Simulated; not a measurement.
With r²SCAN in a plane-wave PAW code, CsI in the CsCl type structure (Pm-3m) relaxes to a = 4.611 Å. Cs has 8 nearest neighbours from 3.99 Å (cubic); I has 8 nearest neighbours from 3.99 Å (cubic). Against the elements it lies at -1.78 eV/atom, with no fitted shifts.

The Kohn–Sham gap is 4.51 eV (indirect). The valence maximum lies at M and the conduction minimum at Γ. The screened hybrid HSE06 puts the gap at 4.79 eV. Gap from r²SCAN with spin–orbit coupling: 4.28 eV. Electrons at the band edge weigh 0.29 mₑ (isotropic). The hole mass is 0.43, 3.0, 3.0 mₑ (principal values).

The bulk modulus is 12.1 GPa. Bader charges are Cs +0.82, I -0.82 e.

Measured, for comparison: gap (eV) 6.20 [temperature not stated; as given in arXiv:cond-mat/9809176] against 4.51 (4.28 with spin–orbit coupling); HSE06 4.79; ΔH_f (eV/atom) -1.80 [room temperature; 298 K; as given in Amanda Wang, Ryan Kingsbury, Matthew McDermott et al., Scientific Reports (2021), doi:10.1038/s41598-021-94550-5] against -1.78. The calculation is for a static lattice.

The cell was relaxed with r²SCAN under the symmetry of its start. The references are the lowest solids computed at this level, not always the standard phases. Scalar-relativistic: spin–orbit coupling is off unless named, which matters more the heavier the elements.

Potentials: the later of the program's two PAW sets.
